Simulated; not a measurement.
For rock-salt MgSe, PBEsol (plane waves, PAW) gives:

| Quantity | Value |
|---|---|
| equilibrium lattice constant a | 5.450 Å |
| bulk modulus | 64.7 GPa |
| band gap at the measured cell | 1.77 eV |

Task: What does Hartree–Fock (PAW) give for the same quantities?

Result: 
- lattice constant a: 5.572 Å (rises by 2.2 %)
- bulk modulus: 63.1 GPa (decreases by 2.5 %)
- band gap at the measured cell: 8.64 eV (goes up by 6.87 eV)

For comparison: lattice constant a 5.46 Å (measured, room temperature, no zero-point or thermal correction; as tabulated in Lucero et al. (2012), arXiv:1111.4515).

Changes are worked out from the printed values.

Unless a cell is named, each level is at its own relaxed cell (PBEsol 20.23, Hartree–Fock 21.63 Å³/atom).

Spin–orbit coupling is included only where a level's name says +SOC; with heavier elements it mostly lowers gaps and can invert bands. Density-functional gaps are differences of (generalised) Kohn–Sham levels.

The program's density-functional and Hartree–Fock values are scalar-relativistic unless marked +SOC, with PAW data made under PBE.
